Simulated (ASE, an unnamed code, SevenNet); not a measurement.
# How well does each level of theory give the c axis length of graphite?

Reference value: 6.67 Å (measured, low temperature, not corrected to a static lattice; as tabulated in Berland et al. (2010), arXiv:1007.3305).

Problem. What do EMT (set for H, C, N, O), SevenNet-0, PBE, PBE-D4, HSE06 give, and how far is each from the reference?

Solution. 
```tsv
level (code)	value (Å)	difference (%)
EMT (set for H, C, N, O) (ASE)	2.983	-55
SevenNet-0 (SevenNet)	8.566	+28
PBE (unnamed code)	8.718	+31
PBE-D4 (unnamed code)	6.660	-0.15
HSE06 (unnamed code)	8.008	+20
```

Leaving aside EMT (set for H, C, N, O), which can be fitted to such values or carry a doubt: Closest of these to the reference: PBE-D4 (-0.15 %). PBE (+31 %) lies farthest from it. Of these only PBE-D4 lands within 2 %. PBE and HSE06 keep the graphite structure but lack the dispersion attraction that holds its layers together, so their c axis comes out far too long.

The reference has no zero-point or thermal correction, while the calculations are for a static lattice, so the differences are not the levels' errors alone. A static lattice is as a rule a little smaller than the measured one.  EMT (set for H, C, N, O), SevenNet-0: the cell moved over 20 % in volume from its start. EMT (set for H, C, N, O): the layers collapsed to about a bond length apart, with the symmetry kept, so this cell is no longer graphite; the source marks these parameters as not for serious use. PBE, HSE06: the cell comes from a level without a dispersion term, which matters for the spacing of layers, chains or molecules. Cutoffs and k meshes differ between the levels. The unnamed code's density-functional and Hartree–Fock values are scalar-relativistic unless marked +SOC, with PAW data made under PBE.

Empirical potentials (EMT (set for H, C, N, O)) are fitted to chosen data, which need not cover the solid at hand: agreement can be built in, and what lay outside the fit can be far off. Machine-learned potentials (SevenNet-0) are trained on DFT data, which may include these solids.

Differences are worked out from the printed values.

The unnamed code is an electronic-structure program.
